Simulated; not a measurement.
# Al₂P (quartet): PBE, BLYP, r2SCAN, B97M-V, PBE0, B3LYP over vertical spin and charge gaps, def2-QZVPP

Aim: run Al₂P (quartet) with these functionals over vertical spin and charge gaps, and hold them against the top wave-function level at the same points.

The runs use an electronic-structure code, Gaussian basis; def2-QZVPP, all electrons in the functionals.

The runs, in order: PBE, BLYP, r2SCAN, B97M-V, PBE0, B3LYP, at charge 0, quartet; charge 0, doublet; charge 0, sextet; charge 1, triplet; charge 1, quintet.

6 further runs of the same task are left out: 6 set aside as unsound or not needed.

## 1. The geometry

The geometry is a PBE0/def2-TZVP stationary point (not a proven minimum).

3 atoms, charge 0, spin multiplicity 4.

Atoms are counted from 1 here; the program's logs count them from 0.

Bond lengths: Al1–P2 2.259 Å, Al1–Al3 2.665 Å, P2–Al3 2.259 Å. Angles: P2–Al1–Al3 53.9°, Al1–P2–Al3 72.3°, Al1–Al3–P2 53.9°.

No dispersion term is added; B97M-V holds VV10 nonlocal correlation. B3LYP takes the VWN-RPA correlation.

The geometry shown and the zero of energy belong to the point charge 0, quartet. The yardstick, UCCSD(T), and other wave-function levels (R restricted, U unrestricted, valence and pair active spaces) come from earlier runs.

## 2. PBE, charge 0, quartet

Input file in.yaml:

```yaml
crystal:
  periodic: [false, false, false]
  atoms:
    - {symbol: Al, position_ang: [0.000000, -0.665301, -1.332700]}
    - {symbol: P, position_ang: [0.000000, 1.159099, 0.000000]}
    - {symbol: Al, position_ang: [0.000000, -0.665301, 1.332700]}
basis:
  gaussian: {orbitals: "def2-QZVPP.json"}
magnetization: {spin_polarized: true, initial_magnetization: 3}
hamiltonian: {xc: {name: PBE}}
output: {orbitals: {seedname: orbitals}}
```

Started as:

```
$ dft run in.yaml --threads 1 --pin off --events-out ev --progress --plain --max-ram 2393MiB
```

What it wrote (excerpt; [...] marks lines left out):

```text
Functional definition: PBE
  name "PBE"
  cite "Perdew, Burke & Ernzerhof, Phys. Rev. Lett. 77, 3865 (1996) doi:10.1103/PhysRevLett.77.3865"
  parent pbe
[...]
1034 factors; their error is unknown
[...]
mean field -22470.40270875 eV, -825.7720685607 hartree, gradient 4.7e-5 eV, S^2 3.758549; 10 other end points of the search recorded, 0 dependent functions left out
reference -22470.40275061 eV, -825.7720700988 hartree; 22, 19 occupied and 188, 191 virtual orbitals, 1034 factors
Total energy: -22470.40275061 eV, -825.7720700988 hartree
```

Run time: 66 s. Hardware: 1 thread of Arm Neoverse N1, shared host; peak memory 0.61 GiB.

From the report: ⟨S²⟩ of the determinant 3.759 (pure quartet: 3.75).

## 3. PBE, charge 0, doublet

in.yaml, as its differences from that of step 2:

```diff
@@ -8,3 +8,3 @@
   gaussian: {orbitals: "def2-QZVPP.json"}
-magnetization: {spin_polarized: true, initial_magnetization: 3}
+magnetization: {spin_polarized: true, initial_magnetization: 1}
 hamiltonian: {xc: {name: PBE}}
```

Launched as before.

What it wrote (excerpt; [...] marks lines left out):

```text
Functional definition: PBE
  name "PBE"
  cite "Perdew, Burke & Ernzerhof, Phys. Rev. Lett. 77, 3865 (1996) doi:10.1103/PhysRevLett.77.3865"
  parent pbe
[...]
1034 factors; their error is unknown
[...]
mean field -22471.24995145 eV, -825.8032041555 hartree, gradient 1.2e-5 eV, S^2 0.767840; 12 other end points of the search recorded, 0 dependent functions left out
reference -22471.24998673 eV, -825.8032054519 hartree; 21, 20 occupied and 189, 190 virtual orbitals, 1034 factors
Total energy: -22471.24998673 eV, -825.8032054519 hartree
```

Run time: 2 min. Hardware: 1 thread of Arm Neoverse N1, shared host; peak memory 0.67 GiB.

From the report: ⟨S²⟩ of the determinant 0.768 (pure doublet: 0.75).

From charge 0, quartet: -19.5 kcal/mol.

## 4. PBE, charge 0, sextet

in.yaml, as its differences from that of step 3:

```diff
@@ -8,3 +8,3 @@
   gaussian: {orbitals: "def2-QZVPP.json"}
-magnetization: {spin_polarized: true, initial_magnetization: 1}
+magnetization: {spin_polarized: true, initial_magnetization: 5}
 hamiltonian: {xc: {name: PBE}}
```

The command is unchanged.

What it wrote (excerpt; [...] marks lines left out):

```text
Functional definition: PBE
  name "PBE"
  cite "Perdew, Burke & Ernzerhof, Phys. Rev. Lett. 77, 3865 (1996) doi:10.1103/PhysRevLett.77.3865"
  parent pbe
[...]
1034 factors; their error is unknown
[...]
mean field -22467.81898826 eV, -825.6771185838 hartree, gradient 2.3e-5 eV, S^2 8.753990; 5 other end points of the search recorded, 0 dependent functions left out
reference -22467.81903322 eV, -825.6771202360 hartree; 23, 18 occupied and 187, 192 virtual orbitals, 1034 factors
Total energy: -22467.81903322 eV, -825.6771202360 hartree
```

Wall time 39 s (1 thread of Arm Neoverse N1, shared host); peak memory 0.53 GiB.

From the report: ⟨S²⟩ of the determinant 8.754 (pure sextet: 8.75).

From charge 0, quartet: +59.6 kcal/mol.

## 5. PBE, charge 1, triplet

in.yaml, as its differences from that of step 4:

```diff
@@ -8,3 +8,4 @@
   gaussian: {orbitals: "def2-QZVPP.json"}
-magnetization: {spin_polarized: true, initial_magnetization: 5}
+total_charge: 1
+magnetization: {spin_polarized: true, initial_magnetization: 2}
 hamiltonian: {xc: {name: PBE}}
```

The command is unchanged.

What it wrote (excerpt; [...] marks lines left out):

```text
Functional definition: PBE
  name "PBE"
  cite "Perdew, Burke & Ernzerhof, Phys. Rev. Lett. 77, 3865 (1996) doi:10.1103/PhysRevLett.77.3865"
  parent pbe
[...]
1034 factors; their error is unknown
[...]
mean field -22463.78368696 eV, -825.5288239963 hartree, gradient 3.2e-5 eV, S^2 2.012259; 13 other end points of the search recorded, 0 dependent functions left out
reference -22463.78372833 eV, -825.5288255167 hartree; 21, 19 occupied and 189, 191 virtual orbitals, 1034 factors
Total energy: -22463.78372833 eV, -825.5288255167 hartree
```

Wall time 98 s (1 thread of Arm Neoverse N1, shared host); peak memory 0.62 GiB.

From the report: ⟨S²⟩ of the determinant 2.012 (pure triplet: 2.00).

From charge 0, quartet: +152.6 kcal/mol.

## 6. PBE, charge 1, quintet

in.yaml, as its differences from that of step 5:

```diff
@@ -9,3 +9,3 @@
 total_charge: 1
-magnetization: {spin_polarized: true, initial_magnetization: 2}
+magnetization: {spin_polarized: true, initial_magnetization: 4}
 hamiltonian: {xc: {name: PBE}}
```

Launched as before.

What it wrote (excerpt; [...] marks lines left out):

```text
Functional definition: PBE
  name "PBE"
  cite "Perdew, Burke & Ernzerhof, Phys. Rev. Lett. 77, 3865 (1996) doi:10.1103/PhysRevLett.77.3865"
  parent pbe
[...]
1034 factors; their error is unknown
[...]
mean field -22462.11144420 eV, -825.4673702083 hartree, gradient 4.7e-6 eV, S^2 6.003982; 3 other end points of the search recorded, 0 dependent functions left out
reference -22462.11149242 eV, -825.4673719805 hartree; 22, 18 occupied and 188, 192 virtual orbitals, 1034 factors
Total energy: -22462.11149242 eV, -825.4673719805 hartree
```

Wall time 28 s (1 thread of Arm Neoverse N1, shared host); peak memory 0.53 GiB.

From the report: ⟨S²⟩ of the determinant 6.004 (pure quintet: 6.00).

From charge 0, quartet: +191.2 kcal/mol.

## 7. BLYP, charge 0, quartet

in.yaml, as its differences from that of step 6:

```diff
@@ -8,5 +8,3 @@
   gaussian: {orbitals: "def2-QZVPP.json"}
-total_charge: 1
-magnetization: {spin_polarized: true, initial_magnetization: 4}
-hamiltonian: {xc: {name: PBE}}
-output: {orbitals: {seedname: orbitals}}
+magnetization: {spin_polarized: true, initial_magnetization: 3}
+hamiltonian: {xc: {name: BLYP}}
```

Same command.

What it wrote (excerpt; [...] marks lines left out):

```text
Functional definition: BLYP
  name "BLYP"
  cite "Becke, Phys. Rev. A 38, 3098 (1988) doi:10.1103/PhysRevA.38.3098"
  cite "Lee, Yang & Parr, Phys. Rev. B 37, 785 (1988) doi:10.1103/PhysRevB.37.785"
[...]
1034 factors; their error is unknown
[...]
mean field -22482.11256214 eV, -826.2023977355 hartree, gradient 4.9e-5 eV, S^2 3.755817; 13 other end points of the search recorded, 0 dependent functions left out
reference -22482.11283024 eV, -826.2024075878 hartree; 22, 19 occupied and 188, 191 virtual orbitals, 1034 factors
Total energy: -22482.11283024 eV, -826.2024075878 hartree
```

It took 1.9 min on 1 thread of Arm Neoverse N1, shared host; peak memory 0.65 GiB.

From the report: ⟨S²⟩ of the determinant 3.756 (pure quartet: 3.75).

## 8. BLYP, charge 0, doublet

in.yaml, as its differences from that of step 7:

```diff
@@ -8,3 +8,3 @@
   gaussian: {orbitals: "def2-QZVPP.json"}
-magnetization: {spin_polarized: true, initial_magnetization: 3}
+magnetization: {spin_polarized: true, initial_magnetization: 1}
 hamiltonian: {xc: {name: BLYP}}
```

Launched as before.

What it wrote (excerpt; [...] marks lines left out):

```text
Functional definition: BLYP
  name "BLYP"
  cite "Becke, Phys. Rev. A 38, 3098 (1988) doi:10.1103/PhysRevA.38.3098"
  cite "Lee, Yang & Parr, Phys. Rev. B 37, 785 (1988) doi:10.1103/PhysRevB.37.785"
[...]
1034 factors; their error is unknown
[...]
mean field -22483.16873520 eV, -826.2412113794 hartree, gradient 1.9e-5 eV, S^2 0.756926; 14 other end points of the search recorded, 0 dependent functions left out
reference -22483.16899450 eV, -826.2412209085 hartree; 21, 20 occupied and 189, 190 virtual orbitals, 1034 factors
Total energy: -22483.16899450 eV, -826.2412209085 hartree
```

Run time: 2 min. Hardware: 1 thread of Arm Neoverse N1, shared host; peak memory 0.68 GiB.

From the report: ⟨S²⟩ of the determinant 0.757 (pure doublet: 0.75).

From charge 0, quartet: -24.4 kcal/mol.

## 9. BLYP, charge 0, sextet

in.yaml, as its differences from that of step 8:

```diff
@@ -8,3 +8,3 @@
   gaussian: {orbitals: "def2-QZVPP.json"}
-magnetization: {spin_polarized: true, initial_magnetization: 1}
+magnetization: {spin_polarized: true, initial_magnetization: 5}
 hamiltonian: {xc: {name: BLYP}}
```

Same command.

What it wrote (excerpt; [...] marks lines left out):

```text
Functional definition: BLYP
  name "BLYP"
  cite "Becke, Phys. Rev. A 38, 3098 (1988) doi:10.1103/PhysRevA.38.3098"
  cite "Lee, Yang & Parr, Phys. Rev. B 37, 785 (1988) doi:10.1103/PhysRevB.37.785"
[...]
1034 factors; their error is unknown
[...]
mean field -22479.35636643 eV, -826.1011094112 hartree, gradient 5.6e-5 eV, S^2 8.753224; 4 other end points of the search recorded, 0 dependent functions left out
reference -22479.35663550 eV, -826.1011192996 hartree; 23, 18 occupied and 187, 192 virtual orbitals, 1034 factors
Total energy: -22479.35663550 eV, -826.1011192996 hartree
```

Run time: 51 s. Hardware: 1 thread of Arm Neoverse N1, shared host; peak memory 0.6 GiB.

From the report: ⟨S²⟩ of the determinant 8.753 (pure sextet: 8.75).

From charge 0, quartet: +63.6 kcal/mol.

## 10. BLYP, charge 1, triplet

in.yaml, as its differences from that of step 9:

```diff
@@ -8,3 +8,4 @@
   gaussian: {orbitals: "def2-QZVPP.json"}
-magnetization: {spin_polarized: true, initial_magnetization: 5}
+total_charge: 1
+magnetization: {spin_polarized: true, initial_magnetization: 2}
 hamiltonian: {xc: {name: BLYP}}
```

Same command.

What it wrote (excerpt; [...] marks lines left out):

```text
Functional definition: BLYP
  name "BLYP"
  cite "Becke, Phys. Rev. A 38, 3098 (1988) doi:10.1103/PhysRevA.38.3098"
  cite "Lee, Yang & Parr, Phys. Rev. B 37, 785 (1988) doi:10.1103/PhysRevB.37.785"
[...]
1034 factors; their error is unknown
[...]
mean field -22475.80735621 eV, -825.9706856913 hartree, gradient 2.1e-5 eV, S^2 2.009706; 12 other end points of the search recorded, 0 dependent functions left out
reference -22475.80764099 eV, -825.9706961568 hartree; 21, 19 occupied and 189, 191 virtual orbitals, 1034 factors
Total energy: -22475.80764099 eV, -825.9706961568 hartree
```

It took 2 min on 1 thread of Arm Neoverse N1, shared host; peak memory 0.65 GiB.

From the report: ⟨S²⟩ of the determinant 2.010 (pure triplet: 2.00).

From charge 0, quartet: +145.4 kcal/mol.

## 11. BLYP, charge 1, quintet

in.yaml, as its differences from that of step 10:

```diff
@@ -9,3 +9,3 @@
 total_charge: 1
-magnetization: {spin_polarized: true, initial_magnetization: 2}
+magnetization: {spin_polarized: true, initial_magnetization: 4}
 hamiltonian: {xc: {name: BLYP}}
```

The command is unchanged.

What it wrote (excerpt; [...] marks lines left out):

```text
Functional definition: BLYP
  name "BLYP"
  cite "Becke, Phys. Rev. A 38, 3098 (1988) doi:10.1103/PhysRevA.38.3098"
  cite "Lee, Yang & Parr, Phys. Rev. B 37, 785 (1988) doi:10.1103/PhysRevB.37.785"
[...]
1034 factors; their error is unknown
[...]
mean field -22474.00241721 eV, -825.9043554066 hartree, gradient 1.5e-5 eV, S^2 6.003487; 3 other end points of the search recorded, 0 dependent functions left out
reference -22474.00270737 eV, -825.9043660695 hartree; 22, 18 occupied and 188, 192 virtual orbitals, 1034 factors
Total energy: -22474.00270737 eV, -825.9043660695 hartree
```

It took 33 s on 1 thread of Arm Neoverse N1, shared host; peak memory 0.53 GiB.

From the report: ⟨S²⟩ of the determinant 6.003 (pure quintet: 6.00).

From charge 0, quartet: +187.0 kcal/mol.

## 12. r2SCAN, charge 0, quartet

in.yaml, as its differences from that of step 11:

```diff
@@ -8,4 +8,3 @@
   gaussian: {orbitals: "def2-QZVPP.json"}
-total_charge: 1
-magnetization: {spin_polarized: true, initial_magnetization: 4}
-hamiltonian: {xc: {name: BLYP}}
+magnetization: {spin_polarized: true, initial_magnetization: 3}
+hamiltonian: {xc: {name: r2SCAN}}
```

Launched as before.

What it wrote (excerpt; [...] marks lines left out):

```text
Functional definition: r2SCAN
  name "r2SCAN"
  cite "Furness, Kaplan, Ning, Perdew & Sun, J. Phys. Chem. Lett. 11, 8208 (2020) doi:10.1021/acs.jpclett.0c02405"
  cite "Furness, Kaplan, Ning, Perdew & Sun, J. Phys. Chem. Lett. 11, 9248 (2020) doi:10.1021/acs.jpclett.0c03077"
  parent r2scan
[...]
1034 factors; their error is unknown
[...]
mean field -22479.73599181 eV, -826.1150603867 hartree, gradient 2.0e-5 eV, S^2 3.767372; 5 other end points of the search recorded, 0 dependent functions left out
reference -22479.73601484 eV, -826.1150612332 hartree; 22, 19 occupied and 188, 191 virtual orbitals, 1034 factors
Total energy: -22479.73601484 eV, -826.1150612332 hartree
```

It took 87 s on 1 thread of Arm Neoverse N1, shared host; peak memory 0.57 GiB.

From the report: ⟨S²⟩ of the determinant 3.767 (pure quartet: 3.75).

## 13. r2SCAN, charge 0, doublet

in.yaml, as its differences from that of step 12:

```diff
@@ -8,3 +8,3 @@
   gaussian: {orbitals: "def2-QZVPP.json"}
-magnetization: {spin_polarized: true, initial_magnetization: 3}
+magnetization: {spin_polarized: true, initial_magnetization: 1}
 hamiltonian: {xc: {name: r2SCAN}}
```

Launched as before.

What it wrote (excerpt; [...] marks lines left out):

```text
Functional definition: r2SCAN
  name "r2SCAN"
  cite "Furness, Kaplan, Ning, Perdew & Sun, J. Phys. Chem. Lett. 11, 8208 (2020) doi:10.1021/acs.jpclett.0c02405"
  cite "Furness, Kaplan, Ning, Perdew & Sun, J. Phys. Chem. Lett. 11, 9248 (2020) doi:10.1021/acs.jpclett.0c03077"
  parent r2scan
[...]
1034 factors; their error is unknown
[...]
mean field -22480.40518725 eV, -826.1396528655 hartree, gradient 9.6e-6 eV, S^2 0.900726; 15 other end points of the search recorded, 0 dependent functions left out
reference -22480.40520718 eV, -826.1396535978 hartree; 21, 20 occupied and 189, 190 virtual orbitals, 1034 factors
Total energy: -22480.40520718 eV, -826.1396535978 hartree
```

Run time: 6.1 min. Hardware: 1 thread of Arm Neoverse N1, shared host; peak memory 0.71 GiB.

From the report: ⟨S²⟩ of the determinant 0.901 (pure doublet: 0.75).

From charge 0, quartet: -15.4 kcal/mol.

## 14. r2SCAN, charge 0, sextet

in.yaml, as its differences from that of step 13:

```diff
@@ -8,3 +8,3 @@
   gaussian: {orbitals: "def2-QZVPP.json"}
-magnetization: {spin_polarized: true, initial_magnetization: 1}
+magnetization: {spin_polarized: true, initial_magnetization: 5}
 hamiltonian: {xc: {name: r2SCAN}}
```

Launched as before.

What it wrote (excerpt; [...] marks lines left out):

```text
Functional definition: r2SCAN
  name "r2SCAN"
  cite "Furness, Kaplan, Ning, Perdew & Sun, J. Phys. Chem. Lett. 11, 8208 (2020) doi:10.1021/acs.jpclett.0c02405"
  cite "Furness, Kaplan, Ning, Perdew & Sun, J. Phys. Chem. Lett. 11, 9248 (2020) doi:10.1021/acs.jpclett.0c03077"
  parent r2scan
[...]
1034 factors; their error is unknown
[...]
mean field -22477.25697605 eV, -826.0239582378 hartree, gradient 2.6e-5 eV, S^2 8.758911; 5 other end points of the search recorded, 0 dependent functions left out
reference -22477.25700086 eV, -826.0239591497 hartree; 23, 18 occupied and 187, 192 virtual orbitals, 1034 factors
Total energy: -22477.25700086 eV, -826.0239591497 hartree
```

Run time: 1.9 min. Hardware: 1 thread of Arm Neoverse N1, shared host; peak memory 0.6 GiB.

From the report: ⟨S²⟩ of the determinant 8.759 (pure sextet: 8.75).

From charge 0, quartet: +57.2 kcal/mol.

## 15. r2SCAN, charge 1, triplet

in.yaml, as its differences from that of step 14:

```diff
@@ -8,3 +8,4 @@
   gaussian: {orbitals: "def2-QZVPP.json"}
-magnetization: {spin_polarized: true, initial_magnetization: 5}
+total_charge: 1
+magnetization: {spin_polarized: true, initial_magnetization: 2}
 hamiltonian: {xc: {name: r2SCAN}}
```

Launched as before.

What it wrote (excerpt; [...] marks lines left out):

```text
Functional definition: r2SCAN
  name "r2SCAN"
  cite "Furness, Kaplan, Ning, Perdew & Sun, J. Phys. Chem. Lett. 11, 8208 (2020) doi:10.1021/acs.jpclett.0c02405"
  cite "Furness, Kaplan, Ning, Perdew & Sun, J. Phys. Chem. Lett. 11, 9248 (2020) doi:10.1021/acs.jpclett.0c03077"
  parent r2scan
[...]
1034 factors; their error is unknown
[...]
mean field -22473.01817790 eV, -825.8681852791 hartree, gradient 3.5e-5 eV, S^2 2.035564; 7 other end points of the search recorded, 0 dependent functions left out
reference -22473.01819528 eV, -825.8681859177 hartree; 21, 19 occupied and 189, 191 virtual orbitals, 1034 factors
Total energy: -22473.01819528 eV, -825.8681859177 hartree
```

Wall time 2.6 min (1 thread of Arm Neoverse N1, shared host); peak memory 0.61 GiB.

From the report: ⟨S²⟩ of the determinant 2.036 (pure triplet: 2.00).

From charge 0, quartet: +154.9 kcal/mol.

## 16. r2SCAN, charge 1, quintet

in.yaml, as its differences from that of step 15:

```diff
@@ -9,3 +9,3 @@
 total_charge: 1
-magnetization: {spin_polarized: true, initial_magnetization: 2}
+magnetization: {spin_polarized: true, initial_magnetization: 4}
 hamiltonian: {xc: {name: r2SCAN}}
```

Launched as before.

What it wrote (excerpt; [...] marks lines left out):

```text
Functional definition: r2SCAN
  name "r2SCAN"
  cite "Furness, Kaplan, Ning, Perdew & Sun, J. Phys. Chem. Lett. 11, 8208 (2020) doi:10.1021/acs.jpclett.0c02405"
  cite "Furness, Kaplan, Ning, Perdew & Sun, J. Phys. Chem. Lett. 11, 9248 (2020) doi:10.1021/acs.jpclett.0c03077"
  parent r2scan
[...]
1034 factors; their error is unknown
[...]
mean field -22471.46700873 eV, -825.8111808636 hartree, gradient 1.1e-5 eV, S^2 6.009490; 5 other end points of the search recorded, 0 dependent functions left out
reference -22471.46702828 eV, -825.8111815820 hartree; 22, 18 occupied and 188, 192 virtual orbitals, 1034 factors
Total energy: -22471.46702828 eV, -825.8111815820 hartree
```

Run time: 75 s. Hardware: 1 thread of Arm Neoverse N1, shared host; peak memory 0.55 GiB.

From the report: ⟨S²⟩ of the determinant 6.009 (pure quintet: 6.00).

From charge 0, quartet: +190.7 kcal/mol.

## 17. B97M-V, charge 0, quartet

in.yaml, as its differences from that of step 16:

```diff
@@ -8,4 +8,3 @@
   gaussian: {orbitals: "def2-QZVPP.json"}
-total_charge: 1
-magnetization: {spin_polarized: true, initial_magnetization: 4}
-hamiltonian: {xc: {name: r2SCAN}}
+magnetization: {spin_polarized: true, initial_magnetization: 3}
+hamiltonian: {xc: {name: B97M-V}}
```

Launched as before.

What it wrote (excerpt; [...] marks lines left out):

```text
Functional definition: B97M-V
  name "B97M-V"
  cite "Mardirossian & Head-Gordon, J. Chem. Phys. 142, 074111 (2015) doi:10.1063/1.4907719"
  cite "Becke, J. Chem. Phys. 107, 8554 (1997) doi:10.1063/1.475007"
  cite "Vydrov & Van Voorhis, J. Chem. Phys. 133, 244103 (2010) doi:10.1063/1.3521275"
  # Of w^i u^j: cxij and so on, Table III.
[...]
  gx(w, u) = cx00 + cx01*u + cx02*u^2 + (cx10 + cx11*u)*w
[...]
  gos(w, u) = cos00 + cos01*u + cos03*u^3 + cos10*w + cos32*w^3*u^2
[...]
      + integral(e_c_pw_mod_opposite_spin*gos(b97_w_opposite, b97_u_opposite)) + vv10(b, c)
1034 factors; their error is unknown
[...]
mean field -22476.07015398 eV, -825.9803433311 hartree, gradient 2.2e-5 eV, S^2 3.758388; 6 other end points of the search recorded, 0 dependent functions left out
reference -22476.07021390 eV, -825.9803455334 hartree; 22, 19 occupied and 188, 191 virtual orbitals, 1034 factors
Total energy: -22476.07021390 eV, -825.9803455334 hartree
```

Wall time 2.9 min (1 thread of Arm Neoverse N1, shared host); peak memory 0.74 GiB.

From the report: ⟨S²⟩ of the determinant 3.758 (pure quartet: 3.75).

## 18. B97M-V, charge 0, doublet

in.yaml, as its differences from that of step 17:

```diff
@@ -8,3 +8,3 @@
   gaussian: {orbitals: "def2-QZVPP.json"}
-magnetization: {spin_polarized: true, initial_magnetization: 3}
+magnetization: {spin_polarized: true, initial_magnetization: 1}
 hamiltonian: {xc: {name: B97M-V}}
```

The command is unchanged.

What it wrote (excerpt; [...] marks lines left out):

```text
Functional definition: B97M-V
  name "B97M-V"
  cite "Mardirossian & Head-Gordon, J. Chem. Phys. 142, 074111 (2015) doi:10.1063/1.4907719"
  cite "Becke, J. Chem. Phys. 107, 8554 (1997) doi:10.1063/1.475007"
  cite "Vydrov & Van Voorhis, J. Chem. Phys. 133, 244103 (2010) doi:10.1063/1.3521275"
  # Of w^i u^j: cxij and so on, Table III.
[...]
  gx(w, u) = cx00 + cx01*u + cx02*u^2 + (cx10 + cx11*u)*w
[...]
  gos(w, u) = cos00 + cos01*u + cos03*u^3 + cos10*w + cos32*w^3*u^2
[...]
      + integral(e_c_pw_mod_opposite_spin*gos(b97_w_opposite, b97_u_opposite)) + vv10(b, c)
1034 factors; their error is unknown
[...]
mean field -22476.93946890 eV, -826.0122900653 hartree, gradient 1.5e-5 eV, S^2 0.793401; 16 other end points of the search recorded, 0 dependent functions left out
reference -22476.93952156 eV, -826.0122920007 hartree; 21, 20 occupied and 189, 190 virtual orbitals, 1034 factors
Total energy: -22476.93952156 eV, -826.0122920007 hartree
```

Run time: 5.2 min. Hardware: 1 thread of Arm Neoverse N1, shared host; peak memory 0.74 GiB.

From the report: ⟨S²⟩ of the determinant 0.793 (pure doublet: 0.75).

From charge 0, quartet: -20.0 kcal/mol.

(Continued in part 2 of 2.)
